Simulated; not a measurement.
# CHSi (doublet): inputs that go wrong at distance C2–H3 = 1.079 Å

4 inputs are run for CHSi (doublet) as typed; the log has to tell whether the result can be used and what must change.

Computed with an electronic-structure code, Gaussian basis. Level: the settings change from run to run.

16 further runs of the same task are left out: 10 that didn't finish, 6 set aside as unsound or not needed.

## (1) The geometry

The geometry derives from a PBE0/def2-TZVP stationary point (not a proven minimum). One bond is set to the value named and the two fragments are kept rigid.

3 atoms, charge 0, spin multiplicity 2.

Atoms are counted from 1 here; the program's logs count them from 0.

Bond lengths: Si1–C2 1.682 Å, C2–H3 1.079 Å. Angles: Si1–C2–H3 180.0°.

## (2) Attempt 1

in.yaml

```yaml
crystal:
  periodic: [false, false, false]
  atoms:
    - {symbol: Si, position_ang: [0.000000, 0.000000, 1.481442]}
    - {symbol: C, position_ang: [0.000000, 0.000000, -0.201009]}
    - {symbol: H, position_ang: [0.000000, 0.000000, -1.280432]}
basis:
  gaussian: {orbitals: cc-pVDZ, fitting: {mean_field: def2-universal-jkfit}}
magnetization: {spin_polarized: false, initial_magnetization: 1}
correlation: {active_space: {window: {electrons: 3, orbitals: 3}, states: [{multiplicity: 2, weights: [0]}]}}
```

The run is started by

```bash
dft run in.yaml --threads 1 --pin off --events-out ev --progress --plain --max-ram 2393MiB
```

Output:

```text
Error: set 0 asks for 1 states and needs as many positive weights; it has [0.0]
```

It took 0.03 s on 1 thread of Arm Neoverse V1, shared host.

**Diagnosis.** The run was refused. The list of states asked for (weights, spin or count) can't be met. To mend it, mend what the message names.

## (3) Attempt 2

in.yaml

```yaml
crystal:
  periodic: [false, false, false]
  atoms:
    - {symbol: Si, position_ang: [0.000000, 0.000000, 1.481442]}
    - {symbol: C, position_ang: [0.000000, 0.000000, -0.201009]}
    - {symbol: H, position_ang: [0.000000, 0.000000, -1.280432]}
basis:
  gaussian: {orbitals: cc-pVDZ}
magnetization: {spin_polarized: false, initial_magnetization: 2}
correlation: {method: sc_nevpt2, electrons: valence, active_space: {window: {electrons: 7, orbitals: 7}}}
accuracy: high
scf: {lower_state_search: light}
```

Launched as before.

Output:

```text
Error: a molecule whose nuclei and cores have a total charge of 21 cannot have a net charge of 0 together with 2 unpaired electrons
```

It took 0.03 s on 1 thread of Arm Neoverse V1, shared host.

**Diagnosis.** The run was refused. The number of unpaired electrons doesn't fit the electron count. To mend it, make charge and initial_magnetization agree.

## (4) Attempt 3

in.yaml

```yaml
crystal:
  periodic: [false, false, false]
  atoms:
    - {symbol: Si, position_ang: [0.000000, 0.000000, 1.481442]}
    - {symbol: C, position_ang: [0.000000, 0.000000, -0.201009]}
    - {symbol: H, position_ang: [0.000000, 0.000000, -1.280432]}
basis:
  gaussian: {orbitals: aug-cc-pVDZ}
magnetization: {spin_polarized: false, initial_magnetization: 1}
correlation: {method: fic_mrcisd_q, electrons: outside_noble_gas, active_space: {window: {electrons: 3, orbitals: 3}, states: [{multiplicity: 2, weights: [1, 1]}], root: 5}}
scf: {lower_state_search: off}
```

Same command.

Output:

```text
Error: the active space averages no state 5, counted from zero
```

It took 0.03 s on 1 thread of Arm Neoverse V1, shared host.

**Diagnosis.** The run was refused. The root asked for lies beyond the states averaged. Fix: average more states or name a lower root.

## (5) Attempt 4

in.yaml

```yaml
crystal:
  periodic: [false, false, false]
  atoms:
    - {symbol: Si, position_ang: [0.000000, 0.000000, 1.481442]}
    - {symbol: C, position_ang: [0.000000, 0.000000, -0.201009]}
    - {symbol: H, position_ang: [0.000000, 0.000000, -1.280432]}
basis:
  gaussian: {orbitals: cc-pVDZ}
magnetization: {spin_polarized: false, initial_magnetization: 1}
correlation: {active_space: {window: {electrons: 2, orbitals: 200}}}
```

The command is unchanged.

Output:

```text
Functional definition: HF
  name "HF"
  cite "Fock, Z. Phys. 61, 126 (1930) doi:10.1007/BF01340294"
  parent pbe
  exchange = exact_x
  correlation = 0
362 factors; integrals over basis functions are off by at most 9.4e-4 eV
mean field evaluation 1: about -8903.8767 eV, gradient 1.7e1 eV
mean field evaluation 2: about -8903.8792 eV, gradient 1.7e1 eV
mean field evaluation 4: about -8904.8967 eV, gradient 2.7e0 eV
mean field evaluation 8: about -8904.9391 eV, gradient 7.9e-3 eV
mean field evaluation 16: about -8902.4469 eV, gradient 3.1e-1 eV
mean field evaluation 32: about -8902.5652 eV, gradient 1.4e0 eV
mean field -8904.93905463 eV, -327.2504742732 hartree, gradient 2.0e-6 eV, S^2 0.750000; 6 other end points of the search recorded, 0 dependent functions left out
reference -8904.93905463 eV, -327.2504742732 hartree; 11, 10 occupied and 26, 27 virtual orbitals, 362 factors
Error: 2 electrons in 200 orbitals form no window around the highest filled level of the reference
```

Run time: 0.42 s. Hardware: 1 thread of Arm Neoverse V1, shared host.

What is wrong: The run stopped with an error. The active window can't be built from these electrons and orbitals. Fix: choose counts that fit the spin, the electrons and the basis.

## (6) How the runs ended

```tsv
attempt	level	ended	cause	time
1	CASSCF(3,3)/cc-pVDZ	refused	the list of states asked for (weights, spin or count) can't be met	0.03 s
2	NEVPT2(7,7)/cc-pVDZ	refused	the number of unpaired electrons doesn't fit the electron count	0.03 s
3	MRCISD+Q(3,3)/aug-cc-pVDZ	refused	the root asked for lies beyond the states averaged	0.03 s
4	CASSCF(2,200)/cc-pVDZ	stopped by an error	the active window can't be built from these electrons and orbitals	0.42 s
```

3 refused, 1 stopped by an error.
